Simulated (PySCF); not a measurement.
# C2H4OS (SMILES CC(=O)S): CAM-B3LYP/def2-SVP

What is the energy change on altering one bond length of C2H4OS at CAM-B3LYP/def2-SVP? Input form: a Python script.

The results are computed with PySCF 2.14.0.

2 further runs of the same task are left out: 2 set aside as unsound or not needed.

## 1. The structure to begin with

C2H4OS: 8 atoms, total charge 0, spin state singlet. As SMILES, `CC(=O)S`. The shape is that of a PBE0-D4/def2-TZVP optimisation. This is one conformer, not always the lowest.

Bond lengths: C1–C2 1.502 Å, C2–O3 1.197 Å, C2–S4 1.790 Å, C1–H5 1.089 Å, C1–H6 1.091 Å, C1–H7 1.093 Å, S4–H8 1.343 Å. Angles: C1–C2–O3 124.3°, C1–C2–S4 112.8°, O3–C2–S4 122.9°, C2–C1–H5 109.1°, C2–C1–H6 111.9°, C2–C1–H7 108.4°, C2–S4–H8 94.2°, H5–C1–H6 110.6°, H5–C1–H7 108.7°, H6–C1–H7 108.0°.

## 2. The energy at CAM-B3LYP/def2-SVP

File job.py:

```python
# CC(=O)S
from pyscf import gto, dft

mol = gto.Mole()
mol.atom = [
    ('C', (0.009370, 1.055190, -0.001860)),
    ('C', (0.278630, -0.411990, -0.177640)),
    ('O', (1.155120, -0.860900, -0.857880)),
    ('S', (-0.880520, -1.440710, 0.717560)),
    ('H', (0.927940, 1.610960, -0.185020)),
    ('H', (-0.384160, 1.280630, 0.989940)),
    ('H', (-0.737970, 1.359090, -0.739990)),
    ('H', (-0.368420, -2.592290, 0.254890)),
]
mol.basis = 'def2-svp'
mol.max_memory = 1860
mol.verbose = 3
mol.build()

mf = dft.RKS(mol, xc='cam-b3lyp')
mf.conv_tol = 1e-10
mf.grids.level = 5
mf.kernel()
if not mf.converged:
    mf = mf.newton().run(mf.mo_coeff, mf.mo_occ)

e_final = mf.e_tot
print('E = %.10f Eh' % e_final)
```

Started as:

```bash
OMP_NUM_THREADS=1 python job.py
```

Log:

```text
converged SCF energy = -551.734730343471
E = -551.7347303435 Eh
```

Wall time 28 s (1 thread of Arm Neoverse V1, shared host); peak memory 0.39 GiB.

## 3. The distorted shape at the same level

File job.py:

```python
from pyscf import gto, dft

molecule = gto.Mole()
molecule.atom = '''
C   -0.071407   1.495339   0.050873
C    0.278630  -0.411990  -0.177640
O    1.155120  -0.860900  -0.857880
S   -0.880520  -1.440710   0.717560
H    0.847163   2.051109  -0.132287
H   -0.464937   1.720779   1.042673
H   -0.818747   1.799239  -0.687257
H   -0.368420  -2.592290   0.254890
'''
molecule.verbose = 4
molecule.max_memory = 1860
molecule.basis = 'def2-svp'
molecule.build()

calc0 = dft.RKS(molecule, xc='cam-b3lyp')
calc0.conv_tol = 1e-10
calc0.grids.level = 5
calc0.kernel()
if not calc0.converged:
    calc0 = calc0.newton().run(calc0.mo_coeff, calc0.mo_occ)

energy = calc0.e_tot
print(f'total energy: {energy:.8f} hartree')
```

Started as:

```bash
OMP_NUM_THREADS=1 python job.py
```

Log:

```text
PySCF version 2.14.0

[INPUT] num. atoms = 8
[INPUT] num. electrons = 40
[INPUT] charge = 0
[INPUT] spin (= nelec alpha-beta = 2S) = 0
[INPUT] symmetry False subgroup None
[INPUT] Mole.unit = angstrom
[INPUT] Symbol           X                Y                Z      unit          X                Y                Z       unit  Magmom
[INPUT]  1 C     -0.071407000000   1.495339000000   0.050873000000 AA   -0.134939673377   2.825781173381   0.096136037135 Bohr   0.0
[INPUT]  2 C      0.278630000000  -0.411990000000  -0.177640000000 AA    0.526534390088  -0.778548266060  -0.335690948768 Bohr   0.0
[INPUT]  3 O      1.155120000000  -0.860900000000  -0.857880000000 AA    2.182860441008  -1.626865220638  -1.621158247742 Bohr   0.0
[INPUT]  4 S     -0.880520000000  -1.440710000000   0.717560000000 AA   -1.663941647202  -2.722547324922   1.355991877943 Bohr   0.0
[INPUT]  5 H      0.847163000000   2.051109000000  -0.132287000000 AA    1.600906052865   3.876034261631  -0.249986199840 Bohr   0.0
[INPUT]  6 H     -0.464937000000   1.720779000000   1.042673000000 AA   -0.878603595177   3.251801030903   1.970366407479 Bohr   0.0
[INPUT]  7 H     -0.818747000000   1.799239000000  -0.687257000000 AA   -1.547207595309   3.400068942636  -1.298727507190 Bohr   0.0
[INPUT]  8 H     -0.368420000000  -2.592290000000   0.254890000000 AA   -0.696212898812  -4.898718135449   0.481672291890 Bohr   0.0

nuclear repulsion = 145.224925333968
number of shells = 38
number of NR pGTOs = 136
number of NR cGTOs = 80
basis = def2-svp
ecp = {}

******** <class 'pyscf.dft.rks.RKS'> ********
method = RKS
initial guess = minao
damping factor = 0
level_shift factor = 0
DIIS = <class 'pyscf.scf.diis.CDIIS'>
diis_start_cycle = 1
diis_space = 8
diis_damp = 0
SCF conv_tol = 1e-10
SCF conv_tol_grad = None
SCF max_cycles = 50
direct_scf = True
direct_scf_tol = 1e-13
XC library pyscf.dft.libxc version 7.0.0
    S. Lehtola, C. Steigemann, M. J.T. Oliveira, and M. A.L. Marques.,  SoftwareX 7, 1–5 (2018)
XC functionals = cam-b3lyp
    T. Yanai, D. P. Tew, and N. C. Handy.,  Chem. Phys. Lett. 393, 51 (2004)
radial grids:
    Treutler-Ahlrichs [JCP 102, 346 (1995); DOI:10.1063/1.469408] (M4) radial grids

becke partition: Becke, JCP 88, 2547 (1988); DOI:10.1063/1.454033
pruning grids: <function nwchem_prune>
grids dens level: 5
symmetrized grids: False
atomic radii adjust function: <function treutler_atomic_radii_adjust>
small_rho_cutoff = 0
Set gradient conv threshold to 1e-05
Initial guess from minao.
tot grids = 266144
init E= -551.761309965553
  HOMO = -0.3058074224189  LUMO = -0.0505914725867647  gap/eV = 6.94478
cycle= 1 E= -551.537001541891  delta_E= 0.224  |g|= 0.829  |ddm|= 2.79
  HOMO = -0.22224714977235  LUMO = 0.00153546075954925  gap/eV = 6.08943
cycle= 2 E= -551.206471429605  delta_E= 0.331  |g|= 1.59  |ddm|=  1.7
  HOMO = -0.315021768791756  LUMO = 0.0180974992138081  gap/eV = 9.06464
cycle= 3 E= -551.68270741268  delta_E= -0.476  |g|= 0.0874  |ddm|= 1.16
  HOMO = -0.315472011084104  LUMO = 0.0321912371147404  gap/eV = 9.46040
cycle= 4 E= -551.684278680412  delta_E= -0.00157  |g|= 0.0528  |ddm|= 0.142
  HOMO = -0.318952444682783  LUMO = 0.0274345406883434  gap/eV = 9.42567
cycle= 5 E= -551.684988238887  delta_E= -0.00071  |g|= 0.011  |ddm|= 0.0555
  HOMO = -0.318041398499744  LUMO = 0.0298636981223472  gap/eV = 9.46698
cycle= 6 E= -551.685027113436  delta_E= -3.89e-05  |g|= 0.00294  |ddm|= 0.0151
  HOMO = -0.318630424709384  LUMO = 0.0294037502364417  gap/eV = 9.47049
cycle= 7 E= -551.685031291352  delta_E= -4.18e-06  |g|= 0.000595  |ddm|= 0.00666
  HOMO = -0.318653739709999  LUMO = 0.0294179897973215  gap/eV = 9.47151
cycle= 8 E= -551.685031585753  delta_E= -2.94e-07  |g|= 0.000129  |ddm|= 0.00203
  HOMO = -0.31866975883582  LUMO = 0.0294228811920814  gap/eV = 9.47208
cycle= 9 E= -551.685031600421  delta_E= -1.47e-08  |g|= 3.82e-05  |ddm|= 0.000477
  HOMO = -0.31866723432814  LUMO = 0.0294287758699459  gap/eV = 9.47217
cycle= 10 E= -551.685031601155  delta_E= -7.34e-10  |g|= 9.03e-06  |ddm|= 8.97e-05
  HOMO = -0.318669544743866  LUMO = 0.0294263372316075  gap/eV = 9.47217
cycle= 11 E= -551.685031601187  delta_E= -3.18e-11  |g|= 4.52e-06  |ddm|= 2.27e-05
  HOMO = -0.318668188680747  LUMO = 0.0294272306471273  gap/eV = 9.47216
Extra cycle  E= -551.685031601188  delta_E= -9.09e-13  |g|= 5.6e-06  |ddm|= 9.57e-06
converged SCF energy = -551.685031601188
total energy: -551.68503160 hartree
```

It took 22 s on 1 thread of Arm Neoverse V1, shared host; peak memory 0.4 GiB.

## 4. Results

Level: CAM-B3LYP/def2-SVP.

```
                                                         quantity          value
                                        first shape: total energy  -551.73473 Eh
                                       first shape: dipole moment         1.63 D
                                         first shape: HOMO energy       -8.89 eV
                                         first shape: LUMO energy        0.90 eV
                                       first shape: HOMO–LUMO gap        9.79 eV
                                    distorted shape: total energy  -551.68503 Eh
                                   distorted shape: dipole moment         1.40 D
                                     distorted shape: HOMO energy       -8.67 eV
                                     distorted shape: LUMO energy        0.80 eV
                                   distorted shape: HOMO–LUMO gap        9.47 eV
energy change with the C1–C2 bond stretched from 1.502 to 1.953 Å       1.352 eV
```

**Reading.** With the C1–C2 bond stretched from 1.502 to 1.953 Å the energy rises by 1.35 eV (31 kcal/mol). The first shape isn't relaxed at this level, so the change isn't measured from a minimum. Mulliken charges (first shape) run from -0.17 on O3 to +0.08 on H8; they depend strongly on the basis. Mulliken charges (distorted shape) run from -0.16 on O3 to +0.08 on H8; they depend strongly on the basis.
